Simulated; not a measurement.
System: chalcopyrite CdSnP₂. Method: PBE-D3(BJ) (PAW).

Settings: plane-wave cutoff 520 eV, 8×8×8 k mesh, Fermi–Dirac smearing 0.01 eV, scalar-relativistic PAW data made under PBE.

Shape and atoms are relaxed at each volume.

The direct gap at Γ against volume; x = 100 ln(V/25.223 Å³). One gap is withheld.

```csv
V (Å³/atom),x,gap (eV)
24.214,-4.08,?
24.719,-2.02,0.508
25.223,0.00,0.417
25.728,1.98,0.329
26.232,3.92,0.242
```

Q: Fit a straight line to the rows shown, give the volume deformation potential and predict the withheld gap.

A: Means of the 4 rows: x̄ = 0.970, ȳ = 0.3740 eV. Σ(x − x̄)(y − ȳ) = -0.8772 and Σ(x − x̄)² = 19.604, so the slope is -0.0447 eV per unit of x, and dE_g/d ln V = -4.5 eV. At x = -4.08: 0.3740 + (-0.0447) × (-4.08 − (0.970)) = 0.600 eV. The run gives 0.602 eV, 0.002 eV above the line.

Measured, for comparison: band gap 1.17 eV (temperature not stated, no zero-point or thermal correction, direct or pseudo-direct at Γ; as tabulated in Ghosh et al. (2024), arXiv:2401.16805).

Spin–orbit coupling is not included.

Note: the relaxation could not lower the start's symmetry, so the cell can be a saddle point above a distorted one.
